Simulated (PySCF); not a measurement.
# C₂F₃N: core binding energies at several levels of theory, part 3 of 4

PySCF 2.14.0. Atoms count from 0. The steps go on from the part before.

### Step 10. Core-electron binding energies: CAM-B3LYP, X2C

Job settings and geometry (Å):

```
{"job": {"kind": "xps", "xc": "CAM-B3LYP"}, "charge": 0, "multiplicity": 1}
C      2.127294     0.277779    -0.011789
N      0.960673     0.122273    -0.010980
C     -0.430512    -0.062701    -0.006401
F     -1.021245     0.943495    -0.624832
F     -0.874499    -0.121745     1.235984
F     -0.737856    -1.187624    -0.626795
```

Method: delta-SCF UKS CAM-B3LYP, pcX-2 on the ionised atom, pcseg-1 elsewhere, spin-free X2C.

Standard output:

```text
ground state, core basis on atom 0 (C), 115 functions
  cycle   1  E = -430.39653118  |g| = 9.46e-01
  cycle   2  E = -430.32810841  |g| = 1.21e+00
  cycle   3  E = -430.56076330  |g| = 1.21e-01
  cycle   4  E = -430.56296716  |g| = 5.59e-02
  cycle   5  E = -430.56356674  |g| = 1.28e-02
  cycle   6  E = -430.56359771  |g| = 1.87e-03
  cycle   7  E = -430.56359763  |g| = 4.64e-04
  E(ground) = -430.56339177 Eh
hole in C 1s of atom 0
  cycle   1  E = -419.22373180  |g| = 1.46e+00
  cycle   2  E = -418.41065559  |g| = 1.89e+00
  cycle   3  E = -419.54025501  |g| = 7.06e-01
  cycle   4  E = -419.72312784  |g| = 1.73e-01
  cycle   5  E = -419.73366379  |g| = 5.87e-02
  cycle   6  E = -419.73487343  |g| = 1.63e-02
  cycle   7  E = -419.73516008  |g| = 8.56e-03
  cycle   8  E = -419.73538034  |g| = 6.03e-03
  cycle   9  E = -419.73563363  |g| = 1.90e-03
  cycle  10  E = -419.73565400  |g| = 3.30e-04
  cycle  11  E = -419.73565345  |g| = 9.36e-05
  E(ion) = -419.73545025 Eh   <S^2> = 0.8104   hole on atom = 1.000   binding energy = 294.643 eV
ground state, core basis on atom 1 (N), 115 functions
  cycle   1  E = -430.57441162  |g| = 5.86e-02
  cycle   2  E = -430.57433124  |g| = 2.97e-02
  cycle   3  E = -430.57434959  |g| = 2.78e-02
  cycle   4  E = -430.57449772  |g| = 9.17e-04
  cycle   5  E = -430.57449774  |g| = 1.44e-04
  E(ground) = -430.57429835 Eh
hole in N 1s of atom 1
  cycle   1  E = -414.91377153  |g| = 1.87e+00
  cycle   2  E = -414.65396997  |g| = 1.83e+00
  cycle   3  E = -415.53117588  |g| = 3.93e-01
  cycle   4  E = -415.57617593  |g| = 1.38e-01
  cycle   5  E = -415.58253807  |g| = 3.23e-02
  cycle   6  E = -415.58289100  |g| = 6.42e-03
  cycle   7  E = -415.58292498  |g| = 2.79e-03
  cycle   8  E = -415.58293541  |g| = 1.16e-03
  cycle   9  E = -415.58293871  |g| = 3.36e-04
  E(ion) = -415.58275089 Eh   <S^2> = 0.7630   hole on atom = 1.000   binding energy = 407.941 eV
ground state, core basis on atom 2 (C), 115 functions
  cycle   1  E = -430.57347875  |g| = 5.99e-02
  cycle   2  E = -430.57349559  |g| = 4.26e-02
  cycle   3  E = -430.57376593  |g| = 1.42e-02
  cycle   4  E = -430.57379561  |g| = 5.33e-03
  cycle   5  E = -430.57380025  |g| = 1.03e-03
  cycle   6  E = -430.57380142  |g| = 1.09e-04
  E(ground) = -430.57356903 Eh
hole in C 1s of atom 2
  cycle   1  E = -418.99002734  |g| = 1.50e+00
  cycle   2  E = -418.26418627  |g| = 2.01e+00
  cycle   3  E = -419.43478472  |g| = 4.22e-01
  cycle   4  E = -419.48458136  |g| = 2.06e-01
  cycle   5  E = -419.50022224  |g| = 4.87e-02
  cycle   6  E = -419.50115882  |g| = 1.16e-02
  cycle   7  E = -419.50122375  |g| = 3.84e-03
  cycle   8  E = -419.50123752  |g| = 1.55e-03
  cycle   9  E = -419.50124109  |g| = 4.64e-04
  E(ion) = -419.50103402 Eh   <S^2> = 0.7619   hole on atom = 1.000   binding energy = 301.299 eV
ground state, core basis on atom 3 (F), 115 functions
  cycle   1  E = -430.61139543  |g| = 8.97e-02
  cycle   2  E = -430.61134237  |g| = 3.98e-02
  cycle   3  E = -430.61142184  |g| = 3.06e-02
  cycle   4  E = -430.61154471  |g| = 2.28e-03
  cycle   5  E = -430.61154540  |g| = 6.76e-04
  cycle   6  E = -430.61154642  |g| = 8.72e-05
  E(ground) = -430.61120416 Eh
hole in F 1s of atom 3
  cycle   1  E = -404.18298886  |g| = 2.59e+00
  cycle   2  E = -404.36271251  |g| = 1.94e+00
  cycle   3  E = -405.04249482  |g| = 2.84e-01
  cycle   4  E = -405.05289492  |g| = 1.86e-01
  cycle   5  E = -405.06382092  |g| = 1.73e-02
  cycle   6  E = -405.06389754  |g| = 1.09e-02
  cycle   7  E = -405.06394404  |g| = 1.61e-03
  cycle   8  E = -405.06394534  |g| = 5.43e-04
  cycle   9  E = -405.06394567  |g| = 1.93e-04
  E(ion) = -405.06358866 Eh   <S^2> = 0.7548   hole on atom = 1.000   binding energy = 695.186 eV
```

It took 15 s on 1 thread of Intel Xeon Platinum 8488C, shared host; peak memory 0.5 GiB.

Binding energies by hole, beside the orbital energy of the ground state; the difference holds orbital relaxation and, for a density functional, its self-interaction error:

| hole | stands for | environment | ΔSCF (eV) | −ε (eV) | ⟨S²⟩ | measured (eV) |
| --- | --- | --- | --- | --- | --- | --- |
| C1s on C0 | C0 | isocyanide carbon | 294.64 | 281.7 | 0.810 | 294.28 |
| N1s on N1 | N1 | isocyanide nitrogen | 407.94 | 394.0 | 0.763 | 407.97 |
| C1s on C2 | C2 | CF3 carbon | 301.30 | 288.4 | 0.762 | 301.35 |
| F1s on F3 | F3, F4, F5 | fluorine of a CF3 group | 695.19 | 676.3 | 0.755 | 695.53 |

Measured: gas; Beach, A photoelectron spectroscopic study of bonding in inorganic and organometallic compounds, PhD thesis, LBL 1985.

Each hole run stands for the others of its class of like atoms.

### Step 11. X-ray photoelectron lines: SCAN, X2C

Same as in step 10 but for these lines:

```diff
@@ -1,2 +1,2 @@
-{"job": {"kind": "xps", "xc": "CAM-B3LYP"}, "charge": 0, "multiplicity": 1}
+{"job": {"kind": "xps", "basis": "pcX-1"}, "charge": 0, "multiplicity": 1}
 C      2.127294     0.277779    -0.011789
```

Method: delta-SCF UKS SCAN, pcX-1 on the ionised atom, pcseg-1 elsewhere, spin-free X2C.

Standard output:

```text
ground state, core basis on atom 0 (C), 94 functions
  cycle   1  E = -430.41076178  |g| = 8.46e-01
  cycle   2  E = -430.15499856  |g| = 1.51e+00
  cycle   3  E = -430.52520221  |g| = 2.16e-01
  cycle   4  E = -430.53330122  |g| = 9.40e-02
  cycle   5  E = -430.53525848  |g| = 1.95e-02
  cycle   6  E = -430.53533900  |g| = 2.35e-03
  cycle   7  E = -430.53533995  |g| = 3.88e-04
  E(ground) = -430.53343186 Eh
hole in C 1s of atom 0
  cycle   1  E = -419.20301449  |g| = 1.45e+00
  cycle   2  E = -414.14057597  |g| = 3.05e+00
  cycle   3  E = -419.34637830  |g| = 1.00e+00
  cycle   4  E = -419.45519957  |g| = 7.57e-01
  cycle   5  E = -419.63792905  |g| = 4.57e-01
  cycle   6  E = -419.71723569  |g| = 9.31e-02
  cycle   7  E = -419.72021570  |g| = 5.68e-02
  cycle   8  E = -419.72150031  |g| = 2.36e-02
  cycle   9  E = -419.72189448  |g| = 1.16e-02
  cycle  10  E = -419.72207760  |g| = 6.19e-03
  cycle  11  E = -419.72226579  |g| = 2.64e-03
  cycle  12  E = -419.72230146  |g| = 9.24e-04
  cycle  13  E = -419.72230028  |g| = 1.03e-03
  cycle  14  E = -419.72230199  |g| = 3.04e-04
  E(ion) = -419.72025614 Eh   <S^2> = 0.8863   hole on atom = 1.000   binding energy = 294.241 eV
ground state, core basis on atom 1 (N), 94 functions
  cycle   1  E = -430.54113802  |g| = 5.78e-02
  cycle   2  E = -430.53760349  |g| = 1.38e-01
  cycle   3  E = -430.54175630  |g| = 7.65e-03
  cycle   4  E = -430.54176756  |g| = 4.38e-03
  cycle   5  E = -430.54177277  |g| = 7.02e-04
  cycle   6  E = -430.54177078  |g| = 2.14e-04
  E(ground) = -430.53852266 Eh
hole in N 1s of atom 1
  cycle   1  E = -414.87370001  |g| = 1.86e+00
  cycle   2  E = -414.08027747  |g| = 2.16e+00
  cycle   3  E = -415.33405413  |g| = 7.71e-01
  cycle   4  E = -415.51750412  |g| = 2.63e-01
  cycle   5  E = -415.54441690  |g| = 6.44e-02
  cycle   6  E = -415.54563261  |g| = 2.64e-02
  cycle   7  E = -415.54592465  |g| = 8.46e-03
  cycle   8  E = -415.54595659  |g| = 1.75e-03
  cycle   9  E = -415.54596098  |g| = 7.45e-04
  cycle  10  E = -415.54596029  |g| = 7.32e-04
  cycle  11  E = -415.54596203  |g| = 2.16e-04
  E(ion) = -415.54293252 Eh   <S^2> = 0.7720   hole on atom = 1.000   binding energy = 408.051 eV
ground state, core basis on atom 2 (C), 94 functions
  cycle   1  E = -430.53450836  |g| = 4.07e-02
  cycle   2  E = -430.53358068  |g| = 7.54e-02
  cycle   3  E = -430.53474500  |g| = 1.67e-02
  cycle   4  E = -430.53480197  |g| = 6.88e-03
  cycle   5  E = -430.53480967  |g| = 1.63e-03
  cycle   6  E = -430.53481002  |g| = 1.33e-04
  E(ground) = -430.53056059 Eh
hole in C 1s of atom 2
  cycle   1  E = -418.94998212  |g| = 1.50e+00
  cycle   2  E = -415.47486300  |g| = 3.09e+00
  cycle   3  E = -418.97910693  |g| = 1.02e+00
  cycle   4  E = -419.31285764  |g| = 5.84e-01
  cycle   5  E = -419.45052160  |g| = 1.80e-01
  cycle   6  E = -419.46291662  |g| = 5.49e-02
  cycle   7  E = -419.46438007  |g| = 2.00e-02
  cycle   8  E = -419.46451123  |g| = 2.99e-03
  cycle   9  E = -419.46451849  |g| = 1.21e-03
  cycle  10  E = -419.46452043  |g| = 1.02e-03
  cycle  11  E = -419.46452070  |g| = 6.21e-04
  cycle  12  E = -419.46452054  |g| = 1.77e-04
  E(ion) = -419.46336571 Eh   <S^2> = 0.7719   hole on atom = 1.000   binding energy = 301.154 eV
ground state, core basis on atom 3 (F), 94 functions
  cycle   1  E = -430.53700129  |g| = 4.61e-02
  cycle   2  E = -430.53656909  |g| = 6.07e-02
  cycle   3  E = -430.53717739  |g| = 2.10e-02
  cycle   4  E = -430.53724131  |g| = 1.23e-02
  cycle   5  E = -430.53727453  |g| = 1.97e-03
  cycle   6  E = -430.53727408  |g| = 2.81e-04
  E(ground) = -430.53683781 Eh
hole in F 1s of atom 3
  cycle   1  E = -404.10947968  |g| = 2.57e+00
  cycle   2  E = -402.69231639  |g| = 2.61e+00
  cycle   3  E = -403.85617059  |g| = 1.52e+00
  cycle   4  E = -404.78920499  |g| = 6.68e-01
  cycle   5  E = -404.94256295  |g| = 2.55e-01
  cycle   6  E = -404.96945505  |g| = 6.51e-02
  cycle   7  E = -404.97100455  |g| = 1.82e-02
  cycle   8  E = -404.97111049  |g| = 7.77e-03
  cycle   9  E = -404.97113283  |g| = 8.96e-04
  cycle  10  E = -404.97113275  |g| = 4.29e-04
  E(ion) = -404.97788230 Eh   <S^2> = 0.7564   hole on atom = 1.000   binding energy = 695.495 eV
```

Wall time 8 s (1 thread of Intel Xeon Platinum 8488C, shared host); peak memory 0.34 GiB.

Binding energies by hole, beside the orbital energy of the ground state; the difference holds orbital relaxation and, for a density functional, its self-interaction error:

| hole | stands for | environment | ΔSCF (eV) | −ε (eV) | ⟨S²⟩ | measured (eV) |
| --- | --- | --- | --- | --- | --- | --- |
| C1s on C0 | C0 | isocyanide carbon | 294.24 (doubtful) | 275.9 | 0.886 | 294.28 |
| N1s on N1 | N1 | isocyanide nitrogen | 408.05 | 388.2 | 0.772 | 407.97 |
| C1s on C2 | C2 | CF3 carbon | 301.15 | 282.9 | 0.772 | 301.35 |
| F1s on F3 | F3, F4, F5 | fluorine of a CF3 group | 695.49 | 668.6 | 0.756 | 695.53 |

Measured: gas; Beach, A photoelectron spectroscopic study of bonding in inorganic and organometallic compounds, PhD thesis, LBL 1985.

Each hole run stands for the others of its class of like atoms.

Doubtful: the ion did not converge, its hole moved, or its ⟨S²⟩ is well above 0.75.

### Step 12. X-ray photoelectron lines: SCAN, X2C

Same as in step 11 but for these lines:

```diff
@@ -1,2 +1,2 @@
-{"job": {"kind": "xps", "basis": "pcX-1"}, "charge": 0, "multiplicity": 1}
+{"job": {"kind": "xps", "basis": "cc-pCVTZ"}, "charge": 0, "multiplicity": 1}
 C      2.127294     0.277779    -0.011789
```

Level: delta-SCF UKS SCAN, cc-pCVTZ on the ionised atom, pcseg-1 elsewhere, spin-free X2C.

Standard output:

```text
ground state, core basis on atom 0 (C), 113 functions
  cycle   1  E = -430.43242796  |g| = 8.51e-01
  cycle   2  E = -430.16820375  |g| = 1.53e+00
  cycle   3  E = -430.54736297  |g| = 2.29e-01
  cycle   4  E = -430.55662147  |g| = 9.67e-02
  cycle   5  E = -430.55867858  |g| = 2.05e-02
  cycle   6  E = -430.55876846  |g| = 2.64e-03
  cycle   7  E = -430.55876777  |g| = 5.27e-04
  cycle   8  E = -430.55876879  |g| = 4.13e-04
  E(ground) = -430.55710367 Eh
hole in C 1s of atom 0
  cycle   1  E = -419.21589133  |g| = 1.46e+00
  cycle   2  E = -414.08217708  |g| = 3.07e+00
  cycle   3  E = -419.36789177  |g| = 1.00e+00
  cycle   4  E = -419.47375185  |g| = 7.62e-01
  cycle   5  E = -419.65791773  |g| = 4.57e-01
  cycle   6  E = -419.73709564  |g| = 9.24e-02
  cycle   7  E = -419.74003425  |g| = 5.70e-02
  cycle   8  E = -419.74134700  |g| = 2.38e-02
  cycle   9  E = -419.74174394  |g| = 1.18e-02
  cycle  10  E = -419.74193109  |g| = 6.52e-03
  cycle  11  E = -419.74214246  |g| = 2.84e-03
  cycle  12  E = -419.74217968  |g| = 9.40e-04
  cycle  13  E = -419.74218245  |g| = 3.20e-04
  E(ion) = -419.74027181 Eh   <S^2> = 0.8905   hole on atom = 1.000   binding energy = 294.341 eV
ground state, core basis on atom 1 (N), 113 functions
  cycle   1  E = -430.57190350  |g| = 2.51e-02
  cycle   2  E = -430.57154434  |g| = 4.59e-02
  cycle   3  E = -430.57200346  |g| = 1.18e-02
  cycle   4  E = -430.57203259  |g| = 3.61e-03
  cycle   5  E = -430.57203382  |g| = 1.00e-03
  cycle   6  E = -430.57203348  |g| = 1.25e-04
  E(ground) = -430.56874820 Eh
hole in N 1s of atom 1
  cycle   1  E = -414.90184415  |g| = 1.86e+00
  cycle   2  E = -414.09874323  |g| = 2.18e+00
  cycle   3  E = -415.36813489  |g| = 7.65e-01
  cycle   4  E = -415.54609451  |g| = 2.73e-01
  cycle   5  E = -415.57475801  |g| = 6.63e-02
  cycle   6  E = -415.57606811  |g| = 2.57e-02
  cycle   7  E = -415.57634156  |g| = 9.11e-03
  cycle   8  E = -415.57637967  |g| = 2.09e-03
  cycle   9  E = -415.57638359  |g| = 8.20e-04
  cycle  10  E = -415.57638362  |g| = 8.09e-04
  cycle  11  E = -415.57638575  |g| = 2.04e-04
  E(ion) = -415.57315050 Eh   <S^2> = 0.7738   hole on atom = 1.000   binding energy = 408.051 eV
ground state, core basis on atom 2 (C), 113 functions
  cycle   1  E = -430.57024204  |g| = 4.13e-02
  cycle   2  E = -430.56968512  |g| = 6.69e-02
  cycle   3  E = -430.57046868  |g| = 1.75e-02
  cycle   4  E = -430.57052539  |g| = 6.82e-03
  cycle   5  E = -430.57053587  |g| = 1.41e-03
  cycle   6  E = -430.57053608  |g| = 3.16e-04
  E(ground) = -430.56632336 Eh
hole in C 1s of atom 2
  cycle   1  E = -418.98703929  |g| = 1.50e+00
  cycle   2  E = -415.42599939  |g| = 3.14e+00
  cycle   3  E = -419.02740534  |g| = 1.00e+00
  cycle   4  E = -419.34312937  |g| = 5.94e-01
  cycle   5  E = -419.48774251  |g| = 1.78e-01
  cycle   6  E = -419.49971243  |g| = 5.77e-02
  cycle   7  E = -419.50129137  |g| = 2.07e-02
  cycle   8  E = -419.50143019  |g| = 3.13e-03
  cycle   9  E = -419.50143644  |g| = 1.27e-03
  cycle  10  E = -419.50143824  |g| = 9.22e-04
  cycle  11  E = -419.50143871  |g| = 6.82e-04
  cycle  12  E = -419.50143949  |g| = 1.83e-04
  E(ion) = -419.50030643 Eh   <S^2> = 0.7720   hole on atom = 1.000   binding energy = 301.122 eV
ground state, core basis on atom 3 (F), 113 functions
  cycle   1  E = -430.59422217  |g| = 4.86e-02
  cycle   2  E = -430.59367514  |g| = 7.75e-02
  cycle   3  E = -430.59450417  |g| = 7.62e-03
  cycle   4  E = -430.59450529  |g| = 5.77e-03
  cycle   5  E = -430.59451475  |g| = 1.01e-03
  cycle   6  E = -430.59451216  |g| = 1.53e-04
  E(ground) = -430.59404873 Eh
hole in F 1s of atom 3
  cycle   1  E = -404.16273677  |g| = 2.57e+00
  cycle   2  E = -402.74012108  |g| = 2.62e+00
  cycle   3  E = -403.92515452  |g| = 1.52e+00
  cycle   4  E = -404.84588273  |g| = 6.75e-01
  cycle   5  E = -405.00308573  |g| = 2.58e-01
  cycle   6  E = -405.03048062  |g| = 6.59e-02
  cycle   7  E = -405.03207296  |g| = 1.79e-02
  cycle   8  E = -405.03217113  |g| = 8.27e-03
  cycle   9  E = -405.03219478  |g| = 9.11e-04
  cycle  10  E = -405.03219496  |g| = 4.04e-04
  E(ion) = -405.03877209 Eh   <S^2> = 0.7567   hole on atom = 1.000   binding energy = 695.394 eV
```

Run time: 9.9 s. Hardware: 1 thread of Intel Xeon Platinum 8488C, shared host; peak memory 0.35 GiB.

The holes in one table. −ε is the ground-state orbital energy:

| hole | stands for | environment | ΔSCF (eV) | −ε (eV) | ⟨S²⟩ | measured (eV) |
| --- | --- | --- | --- | --- | --- | --- |
| C1s on C0 | C0 | isocyanide carbon | 294.34 (doubtful) | 276.3 | 0.891 | 294.28 |
| N1s on N1 | N1 | isocyanide nitrogen | 408.05 | 388.2 | 0.774 | 407.97 |
| C1s on C2 | C2 | CF3 carbon | 301.12 | 282.8 | 0.772 | 301.35 |
| F1s on F3 | F3, F4, F5 | fluorine of a CF3 group | 695.39 | 668.8 | 0.757 | 695.53 |

Measured: gas; Beach, A photoelectron spectroscopic study of bonding in inorganic and organometallic compounds, PhD thesis, LBL 1985.

Each hole run stands for the others of its class of like atoms.

Doubtful: the ion did not converge, its hole moved, or its ⟨S²⟩ is well above 0.75.

### Step 13. Core holes by ΔSCF: SCAN, X2C

Same as in step 12 but for these lines:

```diff
@@ -1,2 +1,2 @@
-{"job": {"kind": "xps", "basis": "cc-pCVTZ"}, "charge": 0, "multiplicity": 1}
+{"job": {"kind": "xps", "basis": "def2-TZVP"}, "charge": 0, "multiplicity": 1}
 C      2.127294     0.277779    -0.011789
```

Level: delta-SCF UKS SCAN, def2-TZVP on the ionised atom, pcseg-1 elsewhere, spin-free X2C.

Standard output:

```text
ground state, core basis on atom 0 (C), 101 functions
  cycle   1  E = -430.43216218  |g| = 8.50e-01
  cycle   2  E = -430.16726137  |g| = 1.53e+00
  cycle   3  E = -430.54683763  |g| = 2.28e-01
  cycle   4  E = -430.55621026  |g| = 9.51e-02
  cycle   5  E = -430.55820964  |g| = 2.04e-02
  cycle   6  E = -430.55829621  |g| = 2.58e-03
  cycle   7  E = -430.55829837  |g| = 5.17e-04
  cycle   8  E = -430.55829791  |g| = 4.07e-04
  E(ground) = -430.55694276 Eh
hole in C 1s of atom 0
  cycle   1  E = -419.21639253  |g| = 1.42e+00
  cycle   2  E = -414.18538745  |g| = 2.90e+00
  cycle   3  E = -419.34117534  |g| = 1.01e+00
  cycle   4  E = -419.45561524  |g| = 7.46e-01
  cycle   5  E = -419.64928063  |g| = 4.37e-01
  cycle   6  E = -419.72236737  |g| = 9.01e-02
  cycle   7  E = -419.72516779  |g| = 5.67e-02
  cycle   8  E = -419.72645703  |g| = 2.26e-02
  cycle   9  E = -419.72682869  |g| = 1.12e-02
  cycle  10  E = -419.72701766  |g| = 5.97e-03
  cycle  11  E = -419.72719413  |g| = 2.30e-03
  cycle  12  E = -419.72721717  |g| = 6.91e-04
  cycle  13  E = -419.72721766  |g| = 3.25e-04
  E(ion) = -419.72528650 Eh   <S^2> = 0.8713   hole on atom = 1.000   binding energy = 294.744 eV
ground state, core basis on atom 1 (N), 101 functions
  cycle   1  E = -430.57097070  |g| = 2.47e-02
  cycle   2  E = -430.57052633  |g| = 4.94e-02
  cycle   3  E = -430.57110095  |g| = 1.01e-02
  cycle   4  E = -430.57111833  |g| = 3.03e-03
  cycle   5  E = -430.57111848  |g| = 7.56e-04
  cycle   6  E = -430.57111868  |g| = 1.10e-04
  E(ground) = -430.56838980 Eh
hole in N 1s of atom 1
  cycle   1  E = -414.90287075  |g| = 1.81e+00
  cycle   2  E = -414.14898722  |g| = 1.99e+00
  cycle   3  E = -415.29054507  |g| = 8.58e-01
  cycle   4  E = -415.53983278  |g| = 2.20e-01
  cycle   5  E = -415.55912184  |g| = 6.36e-02
  cycle   6  E = -415.56054087  |g| = 1.80e-02
  cycle   7  E = -415.56067282  |g| = 9.32e-03
  cycle   8  E = -415.56071225  |g| = 2.09e-03
  cycle   9  E = -415.56071734  |g| = 8.35e-04
  cycle  10  E = -415.56071940  |g| = 7.71e-04
  cycle  11  E = -415.56071986  |g| = 3.04e-04
  E(ion) = -415.55769662 Eh   <S^2> = 0.7716   hole on atom = 1.000   binding energy = 408.462 eV
ground state, core basis on atom 2 (C), 101 functions
  cycle   1  E = -430.56952715  |g| = 3.98e-02
  cycle   2  E = -430.56913014  |g| = 6.10e-02
  cycle   3  E = -430.56973629  |g| = 1.37e-02
  cycle   4  E = -430.56976620  |g| = 6.95e-03
  cycle   5  E = -430.56977649  |g| = 1.17e-03
  cycle   6  E = -430.56977650  |g| = 2.37e-04
  E(ground) = -430.56575093 Eh
hole in C 1s of atom 2
  cycle   1  E = -418.99083874  |g| = 1.47e+00
  cycle   2  E = -415.54800705  |g| = 2.97e+00
  cycle   3  E = -418.96081158  |g| = 1.06e+00
  cycle   4  E = -419.35482119  |g| = 5.66e-01
  cycle   5  E = -419.47875319  |g| = 1.78e-01
  cycle   6  E = -419.49095170  |g| = 5.51e-02
  cycle   7  E = -419.49244047  |g| = 1.94e-02
  cycle   8  E = -419.49256332  |g| = 3.00e-03
  cycle   9  E = -419.49257172  |g| = 1.28e-03
  cycle  10  E = -419.49257238  |g| = 1.13e-03
  cycle  11  E = -419.49257324  |g| = 6.01e-04
  cycle  12  E = -419.49257381  |g| = 1.73e-04
  E(ion) = -419.49152142 Eh   <S^2> = 0.7704   hole on atom = 1.000   binding energy = 301.345 eV
ground state, core basis on atom 3 (F), 101 functions
  cycle   1  E = -430.59644850  |g| = 6.07e-02
  cycle   2  E = -430.59571053  |g| = 9.01e-02
  cycle   3  E = -430.59681848  |g| = 1.17e-02
  cycle   4  E = -430.59683718  |g| = 2.48e-03
  cycle   5  E = -430.59683861  |g| = 1.60e-03
  cycle   6  E = -430.59684106  |g| = 4.30e-04
  E(ground) = -430.59624166 Eh
hole in F 1s of atom 3
  cycle   1  E = -404.16236826  |g| = 2.46e+00
  cycle   2  E = -402.77220925  |g| = 2.40e+00
  cycle   3  E = -403.82248151  |g| = 1.57e+00
  cycle   4  E = -404.83613290  |g| = 6.61e-01
  cycle   5  E = -404.98279641  |g| = 2.57e-01
  cycle   6  E = -405.01013197  |g| = 6.70e-02
  cycle   7  E = -405.01167065  |g| = 2.02e-02
  cycle   8  E = -405.01180205  |g| = 7.89e-03
  cycle   9  E = -405.01182610  |g| = 9.35e-04
  cycle  10  E = -405.01182527  |g| = 4.23e-04
  E(ion) = -405.01878163 Eh   <S^2> = 0.7562   hole on atom = 1.000   binding energy = 695.998 eV
```

Wall time 8.9 s (1 thread of Intel Xeon Platinum 8488C, shared host); peak memory 0.35 GiB.

Binding energies by hole, beside the orbital energy of the ground state; the difference holds orbital relaxation and, for a density functional, its self-interaction error:

| hole | stands for | environment | ΔSCF (eV) | −ε (eV) | ⟨S²⟩ | measured (eV) |
| --- | --- | --- | --- | --- | --- | --- |
| C1s on C0 | C0 | isocyanide carbon | 294.74 (doubtful) | 276.2 | 0.871 | 294.28 |
| N1s on N1 | N1 | isocyanide nitrogen | 408.46 | 388.1 | 0.772 | 407.97 |
| C1s on C2 | C2 | CF3 carbon | 301.35 | 282.7 | 0.770 | 301.35 |
| F1s on F3 | F3, F4, F5 | fluorine of a CF3 group | 696.00 | 669.0 | 0.756 | 695.53 |

Measured: gas; Beach, A photoelectron spectroscopic study of bonding in inorganic and organometallic compounds, PhD thesis, LBL 1985.

Each hole run stands for the others of its class of like atoms.

Doubtful: the ion did not converge, its hole moved, or its ⟨S²⟩ is well above 0.75.

(Continued in part 4 of 4.)
